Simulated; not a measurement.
TiB in space group Pnma (No. 62; Ti on 4c, B on 4c), plane-wave PAW PBEsol, all energies at zero smearing, with the estimated change up to a 700 eV cutoff added, with one set of potentials and settings (totals compare only within such a set). Cell of 8 atoms (4 Ti, 4 B): -10513.407 eV.

| element | reference phase | E (eV/atom) |
|---|---|---|
| Ti | P6/mmm, 3 atoms in the cell | -2473.9117 |
| B | R-3m, 12 atoms in the cell | -152.6698 |

Formation energy per atom, worked out: (-10513.407 − 4×(-2473.9117) − 4×(-152.6698))/8 = -0.885 eV/atom (-85 kJ per mol of atoms), at 0 K, without zero-point energy or fitted corrections.

Measured, for comparison: ΔH_f (eV/atom) -0.83 [room temperature; 298 K; as given in Amanda Wang, Ryan Kingsbury, Matthew McDermott et al., Scientific Reports (2021), doi:10.1038/s41598-021-94550-5] against -0.89. The calculation is for a static lattice.

The first step of the workflow began from a Materials Project structure, measured or hypothetical; the Crystallography Open Database files this formula in space group No. 62, but the cells were not matched. Its standing as an ambient phase is unchecked. The cell was relaxed with PBEsol under the symmetry of its start; whether a distortion lowers the energy is not shown. No spin polarisation was allowed. The references are the lowest solids computed at this level, not always the standard phases.

Potentials: the later of the program's two PAW sets.
